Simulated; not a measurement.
# BNH₂ (triplet): one geometry, many settings

What do other methods and options give for BNH₂ (triplet) at this geometry, and how long do they take?

Method: the settings change from run to run; program: unnamed code, Gaussian basis.

22 further runs of the same task are left out: 9 that didn't finish, 13 set aside as unsound or not needed.

### Step 1. The geometry

The geometry is a PBE0/def2-TZVP stationary point (not a proven minimum).

4 atoms, charge 0, spin multiplicity 3.

Atoms are counted from 1 here; the program's logs count them from 0.

Bond lengths: B1–N2 1.376 Å, B1–H3 1.215 Å, N2–H4 1.012 Å. Angles: N2–B1–H3 113.0°, B1–N2–H4 139.9°.

### Step 2. BCCD(T) on UHF/def2-SVP

The input, in.yaml:

```yaml
crystal:
  periodic: [false, false, false]
  atoms:
    - {symbol: B, position_ang: [0.000000, -0.124007, 0.773899]}
    - {symbol: N, position_ang: [0.000000, -0.022422, -0.597982]}
    - {symbol: H, position_ang: [0.000000, 0.956413, 1.330586]}
    - {symbol: H, position_ang: [0.000000, 0.685254, -1.321528]}
basis:
  gaussian: {orbitals: def2-SVP}
magnetization: {spin_polarized: true, initial_magnetization: 2}
correlation: {method: bccd_t, electrons: all}
scf: {omitted_lower_state_checks: [cluster_reference]}
```

Command:

```
dft run in.yaml --threads 1 --pin off --events-out ev --progress --plain --max-ram 2393MiB
```

The program printed:

```text
Functional definition: HF
  name "HF"
  cite "Fock, Z. Phys. 61, 126 (1930) doi:10.1007/BF01340294"
  parent pbe
  exchange = exact_x
  correlation = 0
these checks for a lower state are left out or cut short: cluster_reference
393 factors; integrals over basis functions are off by at most 8.8e-4 eV
mean field evaluation 1: about -2178.4610 eV, gradient 1.4e1 eV
mean field evaluation 2: about -2178.4622 eV, gradient 1.4e1 eV
mean field evaluation 4: about -2180.2229 eV, gradient 2.6e0 eV
mean field evaluation 8: about -2180.3402 eV, gradient 5.0e-2 eV
mean field evaluation 16: about -2179.6876 eV, gradient 3.1e-2 eV
mean field evaluation 32: about -2180.3271 eV, gradient 1.4e0 eV
mean field -2180.34019661 eV, -80.1260243379 hartree, gradient 1.7e-6 eV, S^2 2.007374; 6 other end points of the search recorded, 0 dependent functions left out
reference -2180.34019661 eV, -80.1260243379 hartree; 8, 6 occupied and 30, 32 virtual orbitals, 393 factors
second order -5.47788379 eV of doubles, -0.00000000 eV of singles
cycle   1  -5.97685814 eV  change   -5.0e-1 eV  update   6.6e-2
cycle   2  -6.18391243 eV  change   -2.1e-1 eV  update   2.7e-2
cycle   3  -6.23635770 eV  change   -5.2e-2 eV  update   1.8e-2
cycle   4  -6.23137691 eV  change    5.0e-3 eV  update   1.0e-2
cycle   5  -6.23205977 eV  change   -6.8e-4 eV  update   4.7e-3
cycle   6  -6.23311179 eV  change   -1.1e-3 eV  update   2.4e-3
cycle   7  -6.23328134 eV  change   -1.7e-4 eV  update   8.2e-4
cycle   8  -6.23360936 eV  change   -3.3e-4 eV  update   3.1e-4
cycle   9  -6.23358377 eV  change    2.6e-5 eV  update   1.1e-4
cycle  10  -6.23358332 eV  change    4.5e-7 eV  update   3.8e-5
cycle  11  -6.23358697 eV  change   -3.7e-6 eV  update   1.6e-5
perturbative correction -0.19956454 eV, -0.0073338617 hartree
Total energy: -2186.77334813 eV, -80.3624382955 hartree
Checks for a lower state left out: cluster_reference
```

Wall time 1.1 s (1 thread of Arm Neoverse V2, shared host).

From the report: ⟨S²⟩ of the determinant 2.007 (pure triplet: 2.00); correlation -6.4332 eV; largest double amplitude 0.07.

### Step 3. HF/cc-pVDZ

in.yaml, as its differences from that of step 2:

```diff
@@ -8,5 +8,5 @@
 basis:
-  gaussian: {orbitals: def2-SVP}
+  gaussian: {orbitals: cc-pVDZ}
 magnetization: {spin_polarized: true, initial_magnetization: 2}
-correlation: {method: bccd_t, electrons: all}
-scf: {omitted_lower_state_checks: [cluster_reference]}
+hamiltonian: {xc: hf}
+output: {forces: true, orbitals: {seedname: orbitals}}
```

Launched as before.

The program printed:

```text
Functional definition: HF
  name "HF"
  cite "Fock, Z. Phys. 61, 126 (1930) doi:10.1007/BF01340294"
  parent pbe
  exchange = exact_x
  correlation = 0
355 factors; integrals over basis functions are off by at most 1.1e-3 eV
mean field evaluation 1: about -2180.3072 eV, gradient 1.4e1 eV
mean field evaluation 2: about -2180.3083 eV, gradient 1.4e1 eV
mean field evaluation 4: about -2182.0736 eV, gradient 2.7e0 eV
mean field evaluation 8: about -2182.1947 eV, gradient 1.6e-1 eV
mean field evaluation 16: about -2181.9454 eV, gradient 7.1e-1 eV
mean field evaluation 32: about -2180.9021 eV, gradient 8.3e0 eV
mean field -2182.19546853 eV, -80.1942043233 hartree, gradient 1.6e-5 eV, S^2 2.008106; 3 other end points of the search recorded, 0 dependent functions left out
the calculation of the forces begins
reference -2182.19546853 eV, -80.1942043233 hartree; 8, 6 occupied and 30, 32 virtual orbitals, 355 factors
Total energy: -2182.19546853 eV, -80.1942043233 hartree
Atom 0 at     0.000000    -0.124007     0.773899 Å, force     0.000000     0.374847     0.502807 eV/Å
Atom 1 at     0.000000    -0.022422    -0.597982 Å, force    -0.000000     0.204348    -1.033841 eV/Å
Atom 2 at     0.000000     0.956413     1.330586 Å, force    -0.000000    -0.209220     0.198121 eV/Å
Atom 3 at     0.000000     0.685254    -1.321528 Å, force    -0.000000    -0.369975     0.332912 eV/Å
Dipole moment:     0.000000     0.189957    -0.308325 e Å
```

Wall time 0.3 s (1 thread of Arm Neoverse V2, shared host).

From the report: ⟨S²⟩ of the determinant 2.008 (pure triplet: 2.00).

### Step 4. BCCD(T) on ROHF/6-31G*

in.yaml, as its differences from that of step 3:

```diff
@@ -8,5 +8,5 @@
 basis:
-  gaussian: {orbitals: cc-pVDZ}
-magnetization: {spin_polarized: true, initial_magnetization: 2}
-hamiltonian: {xc: hf}
-output: {forces: true, orbitals: {seedname: orbitals}}
+  gaussian: {orbitals: "6-31G*"}
+magnetization: {spin_polarized: false, initial_magnetization: 2}
+correlation: {method: bccd_t, electrons: all}
+output: {forces: true}
```

Launched as before.

The program printed:

```text
Functional definition: HF
  name "HF"
  cite "Fock, Z. Phys. 61, 126 (1930) doi:10.1007/BF01340294"
  parent pbe
  exchange = exact_x
  correlation = 0
341 factors; integrals over basis functions are off by at most 1.0e-3 eV
mean field evaluation 1: about -2179.7544 eV, gradient 1.8e1 eV
mean field evaluation 2: about -2179.7558 eV, gradient 1.8e1 eV
mean field evaluation 4: about -2181.7349 eV, gradient 2.8e0 eV
mean field evaluation 8: about -2181.8267 eV, gradient 1.9e-3 eV
mean field evaluation 16: about -2181.8235 eV, gradient 2.6e-1 eV
mean field evaluation 32: about -2181.4786 eV, gradient 3.5e0 eV
mean field evaluation 64: about -2181.1987 eV, gradient 3.4e-2 eV
mean field evaluation 96: about -2178.1985 eV, gradient 5.4e-4 eV
mean field -2181.82665410 eV, -80.1806506430 hartree, gradient 1.3e-6 eV, S^2 2.000000; 6 other end points of the search recorded, 0 dependent functions left out
mean field evaluation 128: about -2181.9289 eV, gradient 4.6e-1 eV
determinant -2181.82665410 eV, -80.1806506430 hartree, with singles and doubles -2187.97014441 eV, -80.4064197475 hartree
determinant -2181.19868263 eV, -80.1575731169 hartree, with singles and doubles -2187.18450019 eV, -80.3775478550 hartree
reference -2181.82665410 eV, -80.1806506430 hartree; 8, 6 occupied and 26, 28 virtual orbitals, 341 factors
second order -5.33090366 eV of doubles, -0.07573081 eV of singles
cycle   1  -6.12855506 eV  change    1.5e-2 eV  update   8.8e-3
cycle   2  -6.12991596 eV  change   -1.4e-3 eV  update   2.5e-3
cycle   3  -6.12882716 eV  change    1.1e-3 eV  update   1.8e-3
cycle   4  -6.12840457 eV  change    4.2e-4 eV  update   1.0e-3
cycle   5  -6.12906721 eV  change   -6.6e-4 eV  update   5.0e-4
cycle   6  -6.12910138 eV  change   -3.4e-5 eV  update   2.1e-4
cycle   7  -6.12915652 eV  change   -5.5e-5 eV  update   6.3e-5
cycle   8  -6.12917556 eV  change   -1.9e-5 eV  update   2.5e-5
cycle   9  -6.12918218 eV  change   -6.6e-6 eV  update   8.9e-6
cycle  10  -6.12918172 eV  change    4.7e-7 eV  update   3.9e-6
cycle  11  -6.12918313 eV  change   -1.4e-6 eV  update   1.7e-6
cycle  12  -6.12918395 eV  change   -8.3e-7 eV  update   8.6e-7
cycle  13  -6.12918436 eV  change   -4.0e-7 eV  update   4.0e-7
cycle  14  -6.12918446 eV  change   -1.0e-7 eV  update   1.7e-7
perturbative correction -0.18760804 eV, -0.0068944685 hartree
the calculation of the forces begins
Total energy: -2188.14344660 eV, -80.4127884858 hartree
Atom 0 at     0.000000    -0.124007     0.773899 Å, force     0.000000    -0.093092     0.511277 eV/Å
Atom 1 at     0.000000    -0.022422    -0.597982 Å, force    -0.000000    -0.196148    -0.341225 eV/Å
Atom 2 at     0.000000     0.956413     1.330586 Å, force     0.000000     0.067326     0.051063 eV/Å
Atom 3 at     0.000000     0.685254    -1.321528 Å, force     0.000000     0.221915    -0.221116 eV/Å
Dipole moment:     0.000000     0.230270    -0.316261 e Å
```

Wall time 3.6 s (1 thread of Arm Neoverse V2, shared host).

From the report: correlation -6.3168 eV; largest double amplitude 0.07.

### Step 5. CCSD on ROHF/cc-pVDZ

in.yaml, as its differences from that of step 4:

```diff
@@ -8,5 +8,5 @@
 basis:
-  gaussian: {orbitals: "6-31G*"}
+  gaussian: {orbitals: cc-pVDZ}
 magnetization: {spin_polarized: false, initial_magnetization: 2}
-correlation: {method: bccd_t, electrons: all}
-output: {forces: true}
+correlation: {method: ccsd, electrons: outside_noble_gas}
+accuracy: high
```

Same command.

The program printed:

```text
Functional definition: HF
  name "HF"
  cite "Fock, Z. Phys. 61, 126 (1930) doi:10.1007/BF01340294"
  parent pbe
  exchange = exact_x
  correlation = 0
813 factors; integrals over basis functions are off by at most 3.3e-9 eV
mean field evaluation 1: about -2180.0869 eV, gradient 1.8e1 eV
mean field evaluation 2: about -2180.0879 eV, gradient 1.8e1 eV
mean field evaluation 4: about -2181.9900 eV, gradient 2.7e0 eV
mean field evaluation 8: about -2182.0811 eV, gradient 1.6e-3 eV
mean field evaluation 16: about -2181.9896 eV, gradient 2.7e0 eV
mean field evaluation 32: about -2182.0795 eV, gradient 1.6e-1 eV
mean field evaluation 64: about -2181.4453 eV, gradient 1.8e-1 eV
mean field evaluation 96: about -2178.5068 eV, gradient 7.5e-3 eV
mean field evaluation 128: about -2178.0742 eV, gradient 2.6e0 eV
mean field -2182.08106633 eV, -80.1900001201 hartree, gradient 2.3e-8 eV, S^2 2.000000; 6 other end points of the search recorded, 0 dependent functions left out
mean field evaluation 160: about -2181.5315 eV, gradient 2.1e0 eV
determinant -2182.08106633 eV, -80.1900001201 hartree, with singles and doubles -2188.34398249 eV, -80.4201580437 hartree
determinant -2181.44551930 eV, -80.1666441973 hartree, with singles and doubles -2187.55938849 eV, -80.3913247459 hartree
2 core orbitals not correlated: weight in the atoms' cores, before any rotation towards them, 1.000 or more for the frozen orbitals, at most 0.000 for the correlated occupied ones
reference -2182.08106633 eV, -80.1900001201 hartree; 6, 4 occupied and 30, 32 virtual orbitals, 813 factors
second order -5.39383561 eV of doubles, -0.07814960 eV of singles
cycle   1  -6.26344991 eV  change   -5.3e-4 eV  update   1.5e-3
cycle   2  -6.26433994 eV  change   -8.9e-4 eV  update   1.1e-3
cycle   3  -6.26446934 eV  change   -1.3e-4 eV  update   4.0e-4
cycle   4  -6.26452550 eV  change   -5.6e-5 eV  update   2.2e-4
cycle   5  -6.26494664 eV  change   -4.2e-4 eV  update   7.9e-5
cycle   6  -6.26505905 eV  change   -1.1e-4 eV  update   2.7e-5
cycle   7  -6.26506169 eV  change   -2.6e-6 eV  update   1.1e-5
cycle   8  -6.26505920 eV  change    2.5e-6 eV  update   4.0e-6
cycle   9  -6.26505845 eV  change    7.5e-7 eV  update   1.9e-6
cycle  10  -6.26505932 eV  change   -8.7e-7 eV  update   1.0e-6
cycle  11  -6.26505916 eV  change    1.6e-7 eV  update   4.7e-7
cycle  12  -6.26505900 eV  change    1.6e-7 eV  update   1.7e-7
cycle  13  -6.26505893 eV  change    7.2e-8 eV  update   7.8e-8
cycle  14  -6.26505887 eV  change    5.5e-8 eV  update   3.8e-8
cycle  15  -6.26505889 eV  change   -1.5e-8 eV  update   2.4e-8
cycle  16  -6.26505856 eV  change    3.3e-7 eV  update   1.0e-7
cycle  17  -6.26505849 eV  change    6.9e-8 eV  update   4.5e-8
cycle  18  -6.26505845 eV  change    3.9e-8 eV  update   2.0e-8
cycle  19  -6.26505844 eV  change    1.3e-8 eV  update   1.0e-8
cycle  20  -6.26505843 eV  change    3.1e-9 eV  update   3.6e-9
cycle  21  -6.26505843 eV  change    1.5e-9 eV  update   1.2e-9
cycle  22  -6.26505843 eV  change   5.3e-10 eV  update  4.3e-10
Total energy: -2188.34612477 eV, -80.4202367709 hartree
```

It took 1.9 s on 1 thread of Arm Neoverse V2, shared host.

From the report: correlation -6.2651 eV; T1 0.028; largest double amplitude 0.07.

### Step 6. CISD/cc-pVTZ-DK

in.yaml, as its differences from that of step 5:

```diff
@@ -8,5 +8,5 @@
 basis:
-  gaussian: {orbitals: cc-pVDZ}
+  gaussian: {orbitals: cc-pVTZ-DK}
 magnetization: {spin_polarized: false, initial_magnetization: 2}
-correlation: {method: ccsd, electrons: outside_noble_gas}
+correlation: {active_space: {ras: {orbitals: [4, 2, 80], electrons: 10, max_holes: 2, max_particles: 2}, fixed_orbitals: true}}
 accuracy: high
```

The command is unchanged.

The program printed:

```text
Functional definition: HF
  name "HF"
  cite "Fock, Z. Phys. 61, 126 (1930) doi:10.1007/BF01340294"
  parent pbe
  exchange = exact_x
  correlation = 0
1439 factors; integrals over basis functions are off by at most 2.8e-9 eV
mean field evaluation 1: about -2181.3769 eV, gradient 2.0e1 eV
mean field evaluation 2: about -2181.3798 eV, gradient 2.0e1 eV
mean field evaluation 4: about -2183.5582 eV, gradient 3.1e0 eV
mean field evaluation 8: about -2183.6734 eV, gradient 1.2e-1 eV
mean field evaluation 16: about -2183.0527 eV, gradient 1.7e0 eV
mean field evaluation 32: about -2183.6707 eV, gradient 1.5e-1 eV
mean field -2183.67364970 eV, -80.2485264791 hartree, gradient 3.3e-8 eV, S^2 2.000000; 6 other end points of the search recorded, 0 dependent functions left out
reference -2183.67364970 eV, -80.2485264791 hartree; 8, 6 occupied and 80, 82 virtual orbitals, 1439 factors
state -2190.78819927 eV, -80.5099813536 hartree
Total energy: -2190.78819927 eV, -80.5099813536 hartree
Relativity: scalar
```

Wall time 16 s (1 thread of Arm Neoverse V2, shared host); peak memory 0.46 GiB.

From the report: 465,940 determinants.

### Step 7. All runs side by side

Where basis and cores are those of an earlier UCCSDT(Q)/cc-pVDZ run (-2188.5763 eV), and the state is the same kind, the miss against it is given.

```
                  level         correlated  functions  energy (eV)  from UCCSDT(Q) (meV)   time
BCCD(T) on UHF/def2-SVP                all         38   -2186.7733                        1.1 s
             HF/cc-pVDZ                            38   -2182.1955                6380.9  0.3 s
 BCCD(T) on ROHF/6-31G*                all         34   -2188.1434                        3.6 s
   CCSD on ROHF/cc-pVDZ  outside noble gas         38   -2188.3461                 230.2  1.9 s
        CISD/cc-pVTZ-DK  outside noble gas         88   -2190.7882                         16 s
```

### Step 8. Outcome

```
quantity                  value
    runs                      5
quickest      HF/cc-pVDZ, 0.3 s
 slowest  CISD/cc-pVTZ-DK, 16 s
```

What this shows: Total energies in different bases, with other cores or another treatment of relativity can't be set against each other. CISD/cc-pVTZ-DK took 53 times as long as HF/cc-pVDZ; the jobs differ in more than the method. Hartree-Fock, CASSCF and CASCI lack dynamic correlation by design.
